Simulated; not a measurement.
# CH₄ (singlet): inputs that go wrong at distance C1–H3 = 0.972 Å

3 inputs are run for CH₄ (singlet) as typed; the log has to tell whether the result can be used and what must change.

Program: an electronic-structure code, Gaussian basis. Level of theory: the settings change from run to run. These are calculated values, not measurements.

18 further runs of the same task are left out: 13 that didn't finish, 5 set aside as unsound or not needed.

### 1 The system

The geometry derives from a PBE0/def2-TZVP stationary point (not a proven minimum). One bond is set to the value named and the two fragments are kept rigid.

5 atoms, charge 0, spin multiplicity 1.

Atoms are counted from 1 here; the program's logs count them from 0.

Bond lengths: C1–H2 1.090 Å, C1–H3 0.972 Å, C1–H4 1.090 Å, C1–H5 1.090 Å. Angles: H2–C1–H3 109.5°, H2–C1–H4 109.5°, H2–C1–H5 109.5°, H3–C1–H4 109.5°, H3–C1–H5 109.5°, H4–C1–H5 109.5°.

### 2 Input 1

File in.yaml:

```yaml
crystal:
  periodic: [false, false, false]
  atoms:
    - {symbol: C, position_ang: [-0.002267, -0.002250, 0.002258]}
    - {symbol: H, position_ang: [0.330090, 0.331152, 0.335242]}
    - {symbol: H, position_ang: [-0.300421, -0.298115, 0.299169]}
    - {symbol: H, position_ang: [-0.333861, 0.330176, -0.332460]}
    - {symbol: H, position_ang: [0.331202, -0.336409, -0.328850]}
basis:
  gaussian: {orbitals: 6-31G}
magnetization: {spin_polarized: false}
correlation: {method: bccd, electrons: outside_noble_gas}
accuracy: high
scf: {lower_state_search: off}
output: {forces: true}
```

Started as:

```sh
$ dft run in.yaml --threads 1 --pin off --events-out ev --progress --plain --max-ram 2393MiB
```

The log of the run (excerpt; [...] marks lines left out):

```text
Functional definition: HF
  name "HF"
  cite "Fock, Z. Phys. 61, 126 (1930) doi:10.1007/BF01340294"
  parent pbe
[...]
376 factors; integrals over basis functions are off by at most 1.7e-9 eV
[...]
mean field -1026.22952642 eV, -37.7132394924 hartree, gradient 8.1e-9 eV, S^2 0.000000; 0 other end points of the search recorded, 0 dependent functions left out
1 core orbitals not correlated: weight in the atoms' cores, before any rotation towards them, 1.000 or more for the frozen orbitals, at most 0.000 for the correlated occupied ones
reference -1026.22952642 eV, -37.7132394924 hartree; 4, 4 occupied and 12, 12 virtual orbitals, 376 factors
second order -1.56057462 eV of doubles, -0.00000000 eV of singles
cycle   1  -1.76808028 eV  change   -2.1e-1 eV  update   2.4e-2
[...]
cycle  14  -1.81819694 eV  change  -6.3e-10 eV  update  2.3e-10
[...]
Total energy: -1028.04772335 eV, -37.7800569974 hartree
Atom 0 at    -0.002267    -0.002250     0.002258 Å, force    28.014246    27.799792   -27.898093 eV/Å
Atom 1 at     0.330090     0.331152     0.335242 Å, force    58.985223    59.169420    58.864334 eV/Å
Atom 2 at    -0.300421    -0.298115     0.299169 Å, force   -87.564612   -86.892351    87.199604 eV/Å
Atom 3 at    -0.333861     0.330176    -0.332460 Å, force   -58.617072    58.996003   -59.402347 eV/Å
Atom 4 at     0.331202    -0.336409    -0.328850 Å, force    59.182216   -59.072864   -58.763498 eV/Å
Dipole moment:     0.006339     0.006291    -0.006314 e Å
Checks for a lower state left out: starts, cluster_reference, orbital_swaps, neighbouring_geometries, increment
```

Wall time 0.33 s (1 thread of Arm Neoverse V1, shared host).

Diagnosis: The run converged, which proves nothing about the input. The coordinates are scaled by the bohr-ångström factor. The shortest distance is 0.51 Å, against 0.97 Å in the geometry of step 1. Its energy belongs to another geometry. Cure: restore the coordinates in ångström.

### 3 Input 2

File in.yaml:

```yaml
crystal:
  periodic: [false, false, false]
  atoms:
    - {symbol: C, position_ang: [-0.004283, -0.004251, 0.004266]}
    - {symbol: H, position_ang: [0.623753, 0.625760, 0.633488]}
    - {symbol: H, position_ang: [-0.567689, -0.563331, 0.565324]}
    - {symbol: H, position_ang: [-0.630878, 0.623915, -0.628231]}
    - {symbol: H, position_ang: [0.625855, -0.635694, -0.621409]}
basis:
  gaussian: {orbitals: 6-31G, fitting: {mean_field: def2-universal-jkfit}}
correlation: {active_space: {ras: {orbitals: [4, 0, 12], electrons: 28, max_holes: 2, max_particles: 2}, fixed_orbitals: true}}
```

Same command.

The log of the run:

```text
Functional definition: HF
  name "HF"
  cite "Fock, Z. Phys. 61, 126 (1930) doi:10.1007/BF01340294"
  parent pbe
  exchange = exact_x
  correlation = 0
147 factors; integrals over basis functions are off by at most 4.3e-2 eV
mean field evaluation 1: about -1092.3507 eV, gradient 1.7e1 eV
mean field evaluation 2: about -1093.0072 eV, gradient 5.5e0 eV
mean field evaluation 4: about -1093.0875 eV, gradient 9.4e-2 eV
mean field -1093.08750021 eV, -40.1702247114 hartree, gradient 1.2e-6 eV, S^2 0.000000; 0 other end points of the search recorded, 0 dependent functions left out
reference -1093.08750021 eV, -40.1702247114 hartree; 5, 5 occupied and 12, 12 virtual orbitals, 147 factors
Error: 28 electrons in 16 orbitals form no window around the highest filled level of the reference
```

It took 0.06 s on 1 thread of Arm Neoverse V1, shared host.

**Diagnosis.** The run stopped with an error. The electron count of the restricted space is wrong. Fix: count the correlated electrons again.

### 4 Input 3

File in.yaml:

```yaml
crystal:
  periodic: [false, false, false]
  atoms:
    - {symbol: C, position_ang: [-0.008094, -0.008033, 0.008061]}
    - {symbol: H, position_ang: [1.178706, 1.182499, 1.197102]}
    - {symbol: H, position_ang: [-1.072762, -1.064527, 1.068293]}
    - {symbol: H, position_ang: [-1.192170, 1.179012, -1.187168]}
    - {symbol: H, position_ang: [1.182678, -1.201271, -1.174277]}
basis:
  gaussian: {orbitals: 6-31G}
magnetization: {spin_polarized: false}
correlation: {method: ccsdtq, electrons: outside_noble_gas}
accuracy: high
output: {forces: true}
```

Launched as before.

The log of the run (excerpt; [...] marks lines left out):

```text
Functional definition: HF
  name "HF"
  cite "Fock, Z. Phys. 61, 126 (1930) doi:10.1007/BF01340294"
  parent pbe
[...]
410 factors; integrals over basis functions are off by at most 3.2e-9 eV
[...]
mean field -1076.55428261 eV, -39.5626401713 hartree, gradient 6.0e-8 eV, S^2 0.000000; 1 other end points of the search recorded, 0 dependent functions left out; unrestricted orbitals would lower it
[...]
unrestricted determinant -1080.20977707 eV, -39.6969771149 hartree, S^2 2.3495
1 core orbitals not correlated: weight in the atoms' cores, before any rotation towards them, 1.000 or more for the frozen orbitals, at most 0.000 for the correlated occupied ones
reference -1076.55428261 eV, -39.5626401713 hartree; 4, 4 occupied and 12, 12 virtual orbitals, 410 factors
second order -5.09622920 eV of doubles, -0.00000000 eV of singles
cycle   1  -5.59229501 eV  change   -5.0e-1 eV  update   2.0e-1
[...]
cycle  46  -7.58960842 eV  change   3.1e-10 eV  update  1.2e-10
[...]
Total energy: -1084.14389104 eV, -39.8415531365 hartree
Atom 0 at    -0.008094    -0.008033     0.008061 Å, force    -0.452933    -0.449457     0.451047 eV/Å
Atom 1 at     1.178706     1.182499     1.197102 Å, force    -1.296104    -1.300183    -1.299234 eV/Å
Atom 2 at    -1.072762    -1.064527     1.068293 Å, force     1.755670     1.742191    -1.748354 eV/Å
Atom 3 at    -1.192170     1.179012    -1.187168 Å, force     1.293809    -1.296370     1.305310 eV/Å
Atom 4 at     1.182678    -1.201271    -1.174277 Å, force    -1.300442     1.303818     1.291232 eV/Å
Dipole moment:    -0.023479    -0.023299     0.023381 e Å
```

It took 29 s on 1 thread of Arm Neoverse V1, shared host.

**Diagnosis.** The run converged, which proves nothing about the input. The coordinates are scaled by the bohr-ångström factor. The shortest distance is 1.84 Å, against 0.97 Å in the geometry of step 1. Its energy belongs to another geometry. Cure: restore the coordinates in ångström.

### 5 How the runs ended

```csv
input,level,ended,cause,time
1,BCCD on RHF/6-31G,converged,the coordinates are scaled by the bohr-ångström factor,0.33 s
2,CISD/6-31G,stopped by an error,the electron count of the restricted space is wrong,0.06 s
3,CCSDTQ on RHF/6-31G,converged,the coordinates are scaled by the bohr-ångström factor,29 s
```

2 converged, 1 stopped by an error. The input that converges on a wrong geometry or spin is the dangerous one: no error points at it, so geometry and ⟨S²⟩ have to be checked.
